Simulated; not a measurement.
Data sheet: KI (DFT)

KI:
```cif
data_I4K4
_chemical_formula_sum 'K4 I4'
_space_group_name_H-M_alt 'Fm-3m'
_space_group_IT_number 225
_space_group_name_Hall '-F 4 2 3'
_cell_length_a 7.00639
_cell_length_b 7.00639
_cell_length_c 7.00639
_cell_angle_alpha 90.000
_cell_angle_beta 90.000
_cell_angle_gamma 90.000
loop_
_atom_site_label
_atom_site_type_symbol
_atom_site_symmetry_multiplicity
_atom_site_Wyckoff_symbol
_atom_site_fract_x
_atom_site_fract_y
_atom_site_fract_z
_atom_site_occupancy
K1 K 4 a 0.00000 0.00000 0.00000 1
I1 I 4 b 0.50000 0.50000 0.50000 1
```
(The calculation used a cell of 2 atoms; values per cell refer to that cell.)

Space group Fm-3m (No. 225), rock salt; conventional cell a = 7.0064 Å, b = 7.0064 Å, c = 7.0064 Å, α = 90.00°, β = 90.00°, γ = 90.00°.

Method: the unnamed program at the PBEsol level (PAW). The cell and atoms are relaxed at this level. Other levels are named where they apply.

**Cell and energy**

```yaml
volume_per_atom: 42.99 Å³
density: 3.21 g/cm³
Formation energy from the elements (no fitted shifts): -1.47 eV/atom
```

**Electronic structure**

```yaml
band_gap: 3.87 eV (direct)
valence_band_maximum: at Γ
conduction_band_minimum: at Γ
electron_effective_mass: 0.32 mₑ (isotropic)
Electron effective mass with spin–orbit coupling: 0.32 mₑ (isotropic)
Hole effective mass, band 1 of 3 at the edge: 2.5 along [100], 2.5 along [110], 2.3 along [111] (mₑ)
Hole effective mass, band 2 of 3 at the edge: 2.5 along [100], 2.2 along [110], 2.3 along [111] (mₑ)
Hole effective mass, band 3 of 3 at the edge: 0.44 along [100], 0.45 along [110], 0.45 along [111] (mₑ)
Hole effective mass with spin–orbit coupling, band 1 of 2 at the edge: 2.2 along [100], 2.1 along [110], 2.1 along [111] (mₑ)
Hole effective mass with spin–orbit coupling, band 2 of 2 at the edge: 0.53 along [100], 0.54 along [110], 0.54 along [111] (mₑ)
HSE06 gap on the PBEsol cell: 5.03 eV
Gap with spin–orbit coupling: 3.55 eV
```

**Mechanics**

```yaml
Bulk modulus (Birch–Murnaghan fit): 12.2 GPa
Pressure derivative B′: 5.0
Elastic constants (relaxed ions, GPa): C11 = 29.7, C12 = 3.5, C44 = 3.5
mechanical_stability: stable (all eigenvalues of C positive)
hill_bulk_and_shear_moduli: 12.2 and 6.1 GPa
Young's modulus: 15.8 GPa
Poisson's ratio: 0.28
debye_temperature_from_the_elastic_constants: 131 K
```

**Dielectric response**

```yaml
Electronic dielectric constant ε∞ (DFPT): 2.95
Static dielectric constant ε0 (ions relaxed, cell fixed): 5.46
Born charges (a third of the trace): K +1.13, I -1.13 e
```

**Phonons**

```yaml
Highest zone-centre frequency (without LO–TO term): 99 cm^-1
zone_centre_stability: no imaginary mode at Γ
```

Measured values beside these (the calculation is for a static lattice, so differences also hold thermal and zero-point effects unless the basis says static lattice):

```tsv
quantity	measured	PBEsol	basis and source
gap (eV)	6.10	3.87 (3.55 with spin–orbit coupling); HSE06 5.03	temperature not stated; as given in arXiv:cond-mat/9809176
B₀ (GPa)	12.7	12.2	0 K or low temperature; 4 K; as given in Klaus Doll, Hermann Stoll, Physical review. B, Condensed matter (1998), arXiv:cond-mat/9801031
ε∞	2.65	2.95	room temperature; 297 K; as given in H. H. Li, Journal of Physical and Chemical Reference Data (1976), doi:10.1063/1.555536
ε0	5.10	5.46	temperature not stated; as given in Anton Stupka, Canadian Journal of Physics (2014), arXiv:1601.08107
K_Hill (GPa)	12.2	12.2	temperature not stated; as given in Cormac Toher, Corey Oses, Jose J. Plata et al., Physical Review Materials (2017), arXiv:1611.05714
G_Hill (GPa)	6.0	6.1	temperature not stated; as given in Cormac Toher, Corey Oses, Jose J. Plata et al., Physical Review Materials (2017), arXiv:1611.05714
C11 (GPa)	27.6	29.7	temperature not stated; as given in arXiv:1811.08464
C12 (GPa)	4.5	3.5	temperature not stated; as given in arXiv:1811.08464
C44 (GPa)	3.7	3.5	temperature not stated; as given in arXiv:1811.08464
```

The PBEsol relaxation kept the symmetry of its start. The references are the lowest solids computed at this level, not always the standard phases. Scalar-relativistic: spin–orbit coupling is off unless named, which matters more the heavier the elements.

Potentials: the later of the program's two PAW sets.
